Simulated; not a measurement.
**CH3Al (singlet): one geometry, many settings**

Aim: run CH3Al (singlet) at one geometry under a spread of methods and options, and see what each costs and gives.

Method: the settings change from run to run; program: unnamed code, Gaussian basis.

15 further runs of the same task are left out: 2 for a known fault of the program, 6 that didn't finish, 7 set aside as unsound or not needed.

### Step 1. What is computed

The geometry is a PBE0/def2-TZVP stationary point (not a proven minimum).

5 atoms, charge 0, spin multiplicity 1.

Atoms are counted from 1 here; the program's logs count them from 0.

Bond lengths: Al1–C2 1.782 Å, Al1–H3 1.573 Å, C2–H4 1.086 Å, C2–H5 1.086 Å. Angles: C2–Al1–H3 171.1°, Al1–C2–H4 122.2°, Al1–C2–H5 122.2°, H4–C2–H5 114.3°.

### Step 2. HF/def2-SVP

File in.yaml:

```yaml
crystal:
  periodic: [false, false, false]
  atoms:
    - {symbol: Al, position_ang: [-0.022898, 0.000000, 0.584948]}
    - {symbol: C, position_ang: [0.045057, -0.000001, -1.195748]}
    - {symbol: H, position_ang: [0.160619, 0.000001, 2.146962]}
    - {symbol: H, position_ang: [-0.042277, 0.912507, -1.778398]}
    - {symbol: H, position_ang: [-0.042277, -0.912509, -1.778397]}
basis:
  gaussian: {orbitals: def2-SVP, fitting: {mean_field: def2-universal-jkfit}}
magnetization: {spin_polarized: false}
hamiltonian: {xc: hf}
output: {orbitals: {seedname: orbitals}}
```

Started as:

```
dft run in.yaml --threads 1 --pin off --events-out ev --progress --plain --max-ram 2393MiB
```

The program printed:

```text
Functional definition: HF
  name "HF"
  cite "Fock, Z. Phys. 61, 126 (1930) doi:10.1007/BF01340294"
  parent pbe
  exchange = exact_x
  correlation = 0
257 factors; integrals over basis functions are off by at most 3.8e-1 eV
mean field evaluation 1: about -7651.2427 eV, gradient 3.4e1 eV
mean field evaluation 2: about -7653.2384 eV, gradient 2.4e1 eV
mean field evaluation 4: about -7655.0501 eV, gradient 8.6e-1 eV
mean field evaluation 8: about -7655.0603 eV, gradient 1.5e-5 eV
mean field -7655.06029636 eV, -281.3182771050 hartree, gradient 1.5e-5 eV, S^2 0.000000; 0 other end points of the search recorded, 0 dependent functions left out
reference -7655.06029636 eV, -281.3182771050 hartree; 11, 11 occupied and 36, 36 virtual orbitals, 257 factors
Total energy: -7655.06029636 eV, -281.3182771050 hartree
```

Run time: 0.12 s. Hardware: 1 thread of Arm Neoverse V1, shared host.

### Step 3. CCSD(T) on UHF/def2-SVP

in.yaml, as its differences from that of step 2:

```diff
@@ -9,5 +9,4 @@
 basis:
-  gaussian: {orbitals: def2-SVP, fitting: {mean_field: def2-universal-jkfit}}
-magnetization: {spin_polarized: false}
-hamiltonian: {xc: hf}
-output: {orbitals: {seedname: orbitals}}
+  gaussian: {orbitals: def2-SVP, point_charges: [{charge: 1.00, position_ang: [4.822, -0.324, -0.328]}]}
+magnetization: {spin_polarized: true, initial_magnetization: 0}
+correlation: {method: ccsd_t, electrons: outside_noble_gas}
```

Launched as before.

The program printed, shortened:

```text
Functional definition: HF
  name "HF"
  cite "Fock, Z. Phys. 61, 126 (1930) doi:10.1007/BF01340294"
  parent pbe
[...]
463 factors; integrals over basis functions are off by at most 1.1e-3 eV
[...]
mean field -7655.31224672 eV, -281.3275361098 hartree, gradient 1.7e-6 eV, S^2 0.287000; 14 other end points of the search recorded, 0 dependent functions left out
determinant -7655.31224672 eV, -281.3275361098 hartree, with singles and doubles -7661.53921949 eV, -281.5563731385 hartree
determinant -7654.02332371 eV, -281.2801690630 hartree, with singles and doubles -7659.39628809 eV, -281.4776218620 hartree
determinant -7653.08460864 eV, -281.2456719206 hartree, with singles and doubles -7658.60206146 eV, -281.4484345717 hartree
determinant -7655.26493261 eV, -281.3257973484 hartree, with singles and doubles -7661.55726067 eV, -281.5570361397 hartree
determinant -7655.31224672 eV, -281.3275361098 hartree, with singles and doubles -7661.54587406 eV, -281.5566176895 hartree
determinant -7655.26493261 eV, -281.3257973484 hartree, with singles and doubles -7661.55720176 eV, -281.5570339747 hartree
6 core orbitals not correlated: weight in the atoms' cores, before any rotation towards them, 1.000 or more for the frozen orbitals, at most 0.000 for the correlated occupied ones
reference -7655.26493261 eV, -281.3257973484 hartree; 5, 5 occupied and 36, 36 virtual orbitals, 463 factors
second order -5.60568641 eV of doubles, -0.00000000 eV of singles
cycle   1  -6.29226894 eV  change    2.1e-7 eV  update   1.2e-6
perturbative correction -0.24197678 eV, -0.0088924826 hartree
Total energy: -7661.79917832 eV, -281.5659264494 hartree
```

Run time: 4.3 s. Hardware: 1 thread of Arm Neoverse V1, shared host.

From the report: ⟨S²⟩ of the determinant 0.000 (pure singlet: 0.00); correlation -6.5342 eV; T1 0.019; largest double amplitude 0.13.

### Step 4. HF/cc-pVDZ

in.yaml, as its differences from that of step 3:

```diff
@@ -9,4 +9,5 @@
 basis:
-  gaussian: {orbitals: def2-SVP, point_charges: [{charge: 1.00, position_ang: [4.822, -0.324, -0.328]}]}
+  gaussian: {orbitals: cc-pVDZ}
 magnetization: {spin_polarized: true, initial_magnetization: 0}
-correlation: {method: ccsd_t, electrons: outside_noble_gas}
+hamiltonian: {xc: hf}
+output: {forces: true, orbitals: {seedname: orbitals}}
```

Launched as before.

The program printed, shortened:

```text
Functional definition: HF
  name "HF"
  cite "Fock, Z. Phys. 61, 126 (1930) doi:10.1007/BF01340294"
  parent pbe
[...]
443 factors; integrals over basis functions are off by at most 1.1e-3 eV
[...]
mean field -7658.08099826 eV, -281.4292858523 hartree, gradient 2.8e-5 eV, S^2 0.388057; 2 other end points of the search recorded, 0 dependent functions left out
[...]
reference -7658.08099826 eV, -281.4292858523 hartree; 11, 11 occupied and 36, 36 virtual orbitals, 443 factors
Total energy: -7658.08099826 eV, -281.4292858523 hartree
Atom 0 at    -0.022898     0.000000     0.584948 Å, force    -0.663285     0.000001     1.400073 eV/Å
Atom 1 at     0.045057    -0.000001    -1.195748 Å, force     0.406584    -0.000001    -1.122421 eV/Å
Atom 2 at     0.160619     0.000001     2.146962 Å, force     0.315344    -0.000000    -0.108159 eV/Å
Atom 3 at    -0.042277     0.912507    -1.778398 Å, force    -0.029321     0.000334    -0.084747 eV/Å
Atom 4 at    -0.042277    -0.912509    -1.778397 Å, force    -0.029321    -0.000334    -0.084747 eV/Å
Dipole moment:     0.084604     0.000000     0.229990 e Å
```

Wall time 1.1 s (1 thread of Arm Neoverse V1, shared host).

From the report: ⟨S²⟩ of the determinant 0.388 (pure singlet: 0.00).

### Step 5. MP2 on UHF/def2-SVP

in.yaml, as its differences from that of step 4:

```diff
@@ -9,5 +9,5 @@
 basis:
-  gaussian: {orbitals: cc-pVDZ}
+  gaussian: {orbitals: def2-SVP, point_charges: [{charge: 0.50, position_ang: [3.573, -0.444, 0.670]}]}
 magnetization: {spin_polarized: true, initial_magnetization: 0}
-hamiltonian: {xc: hf}
-output: {forces: true, orbitals: {seedname: orbitals}}
+correlation: {method: mp2, electrons: outside_noble_gas}
+output: {forces: true}
```

The command is unchanged.

The program printed, shortened:

```text
Functional definition: HF
  name "HF"
  cite "Fock, Z. Phys. 61, 126 (1930) doi:10.1007/BF01340294"
  parent pbe
[...]
463 factors; integrals over basis functions are off by at most 1.1e-3 eV
[...]
mean field -7655.23487224 eV, -281.3246926501 hartree, gradient 2.7e-6 eV, S^2 0.373789; 14 other end points of the search recorded, 0 dependent functions left out
6 core orbitals not correlated: weight in the atoms' cores, before any rotation towards them, 1.000 or more for the frozen orbitals, at most 0.000 for the correlated occupied ones
reference -7655.23487224 eV, -281.3246926501 hartree; 5, 5 occupied and 36, 36 virtual orbitals, 463 factors
second order -5.14171317 eV of doubles, -0.00000000 eV of singles
[...]
Total energy: -7660.37658541 eV, -281.5136471240 hartree
Atom 0 at    -0.022898     0.000000     0.584948 Å, force     0.018946     0.055608    -1.020612 eV/Å
Atom 1 at     0.045057    -0.000001    -1.195748 Å, force    -0.034836    -0.067361     1.600052 eV/Å
Atom 2 at     0.160619     0.000001     2.146962 Å, force    -0.092921    -0.018479    -0.129590 eV/Å
Atom 3 at    -0.042277     0.912507    -1.778398 Å, force     0.103018     0.296456    -0.147255 eV/Å
Atom 4 at    -0.042277    -0.912509    -1.778397 Å, force     0.040359    -0.288651    -0.159157 eV/Å
Dipole moment:    -0.296783     0.015047     0.595077 e Å
```

Run time: 1.3 s. Hardware: 1 thread of Arm Neoverse V1, shared host.

From the report: ⟨S²⟩ of the determinant 0.374 (pure singlet: 0.00).

### Step 6. HF/cc-pVDZ

in.yaml, as its differences from that of step 5:

```diff
@@ -9,5 +9,5 @@
 basis:
-  gaussian: {orbitals: def2-SVP, point_charges: [{charge: 0.50, position_ang: [3.573, -0.444, 0.670]}]}
+  gaussian: {orbitals: cc-pVDZ, point_charges: [{charge: -0.50, position_ang: [4.431, -0.416, -0.535]}]}
 magnetization: {spin_polarized: true, initial_magnetization: 0}
-correlation: {method: mp2, electrons: outside_noble_gas}
-output: {forces: true}
+hamiltonian: {xc: hf}
+output: {forces: true, orbitals: {seedname: orbitals}}
```

Same command.

The program printed, shortened:

```text
Functional definition: HF
  name "HF"
  cite "Fock, Z. Phys. 61, 126 (1930) doi:10.1007/BF01340294"
  parent pbe
[...]
443 factors; integrals over basis functions are off by at most 1.1e-3 eV
[...]
mean field -7658.07322518 eV, -281.4290001968 hartree, gradient 2.2e-5 eV, S^2 0.471195; 6 other end points of the search recorded, 0 dependent functions left out
[...]
reference -7658.07322518 eV, -281.4290001968 hartree; 11, 11 occupied and 36, 36 virtual orbitals, 443 factors
Total energy: -7658.07322518 eV, -281.4290001968 hartree
Atom 0 at    -0.022898     0.000000     0.584948 Å, force    -0.827232    -0.035846     1.580453 eV/Å
Atom 1 at     0.045057    -0.000001    -1.195748 Å, force     0.447926     0.027683    -1.368939 eV/Å
Atom 2 at     0.160619     0.000001     2.146962 Å, force     0.444333     0.012660    -0.061750 eV/Å
Atom 3 at    -0.042277     0.912507    -1.778398 Å, force    -0.043806     0.000356    -0.098245 eV/Å
Atom 4 at    -0.042277    -0.912509    -1.778397 Å, force    -0.024506     0.000348    -0.086317 eV/Å
Dipole moment:     0.267870    -0.006814     0.155739 e Å
```

Run time: 1.3 s. Hardware: 1 thread of Arm Neoverse V1, shared host.

From the report: ⟨S²⟩ of the determinant 0.471 (pure singlet: 0.00).

### Step 7. MP2 on UHF/cc-pVDZ

in.yaml, as its differences from that of step 6:

```diff
@@ -9,5 +9,7 @@
 basis:
-  gaussian: {orbitals: cc-pVDZ, point_charges: [{charge: -0.50, position_ang: [4.431, -0.416, -0.535]}]}
+  gaussian: {orbitals: cc-pVDZ}
 magnetization: {spin_polarized: true, initial_magnetization: 0}
-hamiltonian: {xc: hf}
-output: {forces: true, orbitals: {seedname: orbitals}}
+correlation: {method: mp2, electrons: outside_noble_gas}
+accuracy: high
+scf: {lower_state_search: off}
+output: {forces: true}
```

Launched as before.

The program printed, shortened:

```text
Functional definition: HF
  name "HF"
  cite "Fock, Z. Phys. 61, 126 (1930) doi:10.1007/BF01340294"
  parent pbe
[...]
1014 factors; integrals over basis functions are off by at most 3.1e-9 eV
[...]
mean field -7658.08105841 eV, -281.4292880628 hartree, gradient 2.7e-8 eV, S^2 0.388060; 1 other end points of the search recorded, 0 dependent functions left out
6 core orbitals not correlated: weight in the atoms' cores, before any rotation towards them, 1.000 or more for the frozen orbitals, at most 0.000 for the correlated occupied ones
reference -7658.08105841 eV, -281.4292880628 hartree; 5, 5 occupied and 36, 36 virtual orbitals, 1014 factors
second order -5.18109462 eV of doubles, -0.00000000 eV of singles
[...]
Total energy: -7663.26215303 eV, -281.6196897783 hartree
Atom 0 at    -0.022898     0.000000     0.584948 Å, force     1.007938    -0.000000    -0.960480 eV/Å
Atom 1 at     0.045057    -0.000001    -1.195748 Å, force    -0.574035     0.000001     1.348623 eV/Å
Atom 2 at     0.160619     0.000001     2.146962 Å, force    -0.498234    -0.000000    -0.035836 eV/Å
Atom 3 at    -0.042277     0.912507    -1.778398 Å, force     0.032165     0.389683    -0.176153 eV/Å
Atom 4 at    -0.042277    -0.912509    -1.778397 Å, force     0.032165    -0.389684    -0.176153 eV/Å
Dipole moment:    -0.217118     0.000000     0.702572 e Å
Checks for a lower state left out: starts, cluster_reference, orbital_swaps, neighbouring_geometries, increment
```

Run time: 2.2 s. Hardware: 1 thread of Arm Neoverse V1, shared host.

From the report: ⟨S²⟩ of the determinant 0.388 (pure singlet: 0.00).

### Step 8. CASSCF(4,3)/STO-3G

in.yaml, as its differences from that of step 7:

```diff
@@ -9,7 +9,3 @@
 basis:
-  gaussian: {orbitals: cc-pVDZ}
-magnetization: {spin_polarized: true, initial_magnetization: 0}
-correlation: {method: mp2, electrons: outside_noble_gas}
-accuracy: high
-scf: {lower_state_search: off}
-output: {forces: true}
+  gaussian: {orbitals: STO-3G}
+correlation: {active_space: {window: {electrons: 4, orbitals: 3}, states: [{multiplicity: 1, weights: [1, 1, 0.5]}, {multiplicity: 3, weights: [1]}]}}
```

Launched as before.

The program printed:

```text
Functional definition: HF
  name "HF"
  cite "Fock, Z. Phys. 61, 126 (1930) doi:10.1007/BF01340294"
  parent pbe
  exchange = exact_x
  correlation = 0
282 factors; integrals over basis functions are off by at most 3.7e-8 eV
mean field evaluation 1: about -7562.1558 eV, gradient 2.5e1 eV
mean field evaluation 2: about -7562.1706 eV, gradient 2.5e1 eV
mean field evaluation 4: about -7564.6055 eV, gradient 1.6e0 eV
mean field evaluation 8: about -7564.6235 eV, gradient 2.7e-2 eV
mean field -7564.62352204 eV, -277.9947869491 hartree, gradient 1.4e-6 eV, S^2 0.000000; 0 other end points of the search recorded, 0 dependent functions left out
reference -7564.62352204 eV, -277.9947869491 hartree; 11, 11 occupied and 6, 6 virtual orbitals, 282 factors
state -7563.34441145 eV, -277.9477805017 hartree
state -7562.22413694 eV, -277.9066111729 hartree
state -7556.21055615 eV, -277.6856161552 hartree
state -7562.42391700 eV, -277.9139529548 hartree
Total energy: -7561.74221242 eV, -277.8889007734 hartree
```

Run time: 0.18 s. Hardware: 1 thread of Arm Neoverse V1, shared host.

From the report: 9 determinants; active occupations (of the averaged states) 1.86, 1.43, 0.71.

### Step 9. CCSD on RHF/6-31G

in.yaml, as its differences from that of step 8:

```diff
@@ -9,3 +9,5 @@
 basis:
-  gaussian: {orbitals: STO-3G}
-correlation: {active_space: {window: {electrons: 4, orbitals: 3}, states: [{multiplicity: 1, weights: [1, 1, 0.5]}, {multiplicity: 3, weights: [1]}]}}
+  gaussian: {orbitals: 6-31G}
+magnetization: {spin_polarized: false}
+correlation: {method: ccsd, electrons: valence}
+scf: {omitted_lower_state_checks: [cluster_reference]}
```

Launched as before.

The program printed, shortened:

```text
Functional definition: HF
  name "HF"
  cite "Fock, Z. Phys. 61, 126 (1930) doi:10.1007/BF01340294"
  parent pbe
[...]
361 factors; integrals over basis functions are off by at most 2.6e-4 eV
[...]
mean field -7656.74338365 eV, -281.3801294219 hartree, gradient 1.8e-6 eV, S^2 0.000000; 0 other end points of the search recorded, 0 dependent functions left out; unrestricted orbitals would lower it
6 core orbitals not correlated: weight in the atoms' cores, before any rotation towards them, 1.000 or more for the frozen orbitals, at most 0.000 for the correlated occupied ones
reference -7656.74338365 eV, -281.3801294219 hartree; 5, 5 occupied and 17, 17 virtual orbitals, 361 factors
second order -3.73824453 eV of doubles, -0.00000000 eV of singles
cycle   1  -4.03240121 eV  change   -2.9e-1 eV  update   8.1e-2
[...]
cycle  11  -4.36060508 eV  change   -2.1e-6 eV  update   4.3e-6
Total energy: -7661.10398873 eV, -281.5403787030 hartree
Checks for a lower state left out: cluster_reference
```

Run time: 0.3 s. Hardware: 1 thread of Arm Neoverse V1, shared host.

From the report: correlation -4.3606 eV; T1 0.020; largest double amplitude 0.10.

### Step 10. CCSD(T)/cc-pVDZ

in.yaml, as its differences from that of step 9:

```diff
@@ -9,5 +9,7 @@
 basis:
-  gaussian: {orbitals: 6-31G}
+  gaussian: {orbitals: cc-pVDZ}
 magnetization: {spin_polarized: false}
-correlation: {method: ccsd, electrons: valence}
-scf: {omitted_lower_state_checks: [cluster_reference]}
+hamiltonian: {xc: {name: B3LYP}}
+correlation: {method: ccsd_t, electrons: valence, diis_vectors: 4}
+accuracy: high
+scf: {lower_state_search: full}
```

The command is unchanged.

The program printed, shortened:

```text
Functional definition: B3LYP
  name "B3LYP"
  cite "Stephens, Devlin, Chabalowski & Frisch, J. Phys. Chem. 98, 11623 (1994) doi:10.1021/j100096a001"
  cite "Becke, Phys. Rev. A 38, 3098 (1988) doi:10.1103/PhysRevA.38.3098"
  cite "Lee, Yang & Parr, Phys. Rev. B 37, 785 (1988) doi:10.1103/PhysRevB.37.785"
  cite "Vosko, Wilk & Nusair, Can. J. Phys. 58, 1200 (1980) doi:10.1139/p80-159"
[...]
1014 factors; integrals over basis functions are off by at most 3.1e-9 eV
[...]
mean field -7680.73959513 eV, -282.2619739289 hartree, gradient 1.6e-8 eV, S^2 0.000000; 0 other end points of the search recorded, 0 dependent functions left out
6 core orbitals not correlated: weight in the atoms' cores, before any rotation towards them, 1.000 or more for the frozen orbitals, at most 0.000 for the correlated occupied ones
reference -7657.68343978 eV, -281.4146758475 hartree; 5, 5 occupied and 36, 36 virtual orbitals, 1014 factors
second order -5.99641595 eV of doubles, -0.19093993 eV of singles
cycle   1  -6.33908648 eV  change   -1.6e-1 eV  update   7.8e-2
[...]
cycle  27  -6.63052627 eV  change  -2.6e-10 eV  update  5.1e-10
perturbative correction -0.26746626 eV, -0.0098292037 hartree
Total energy: -7664.58143231 eV, -281.6681723974 hartree
```

It took 3.7 s on 1 thread of Arm Neoverse V1, shared host.

From the report: correlation -6.8980 eV; T1 0.011; largest double amplitude 0.10. The orbitals are Kohn-Sham ones, so correlation energy and T1 don't compare with those on Hartree-Fock orbitals.

### Step 11. All runs side by side

```csv
level,correlated,functions,energy (eV),time
HF/def2-SVP,,47,-7655.0603,0.12 s
CCSD(T) on UHF/def2-SVP (beside a point charge),outside noble gas,47,-7661.7992,4.3 s
HF/cc-pVDZ,,47,-7658.0810,1.1 s
MP2 on UHF/def2-SVP (beside a point charge),outside noble gas,47,-7660.3766,1.3 s
HF/cc-pVDZ (beside a point charge),,47,-7658.0732,1.3 s
MP2 on UHF/cc-pVDZ,outside noble gas,47,-7663.2622,2.2 s
"CASSCF(4,3)/STO-3G (mean of several states)",,17,-7561.7422,0.18 s
CCSD on RHF/6-31G,valence,28,-7661.1040,0.3 s
CCSD(T)/cc-pVDZ (on B3LYP orbitals),valence,47,-7664.5814,3.7 s
```

### Step 12. Outcome

| quantity | value |
| --- | --- |
| runs | 9 |
| quickest | HF/def2-SVP, 0.12 s |
| slowest | CCSD(T) on UHF/def2-SVP (beside a point charge), 4.3 s |

What this shows: Total energies in different bases, with other cores or another treatment of relativity can't be set against each other. CCSD(T) on UHF/def2-SVP (beside a point charge) took 36 times as long as HF/def2-SVP; the jobs differ in more than the method.
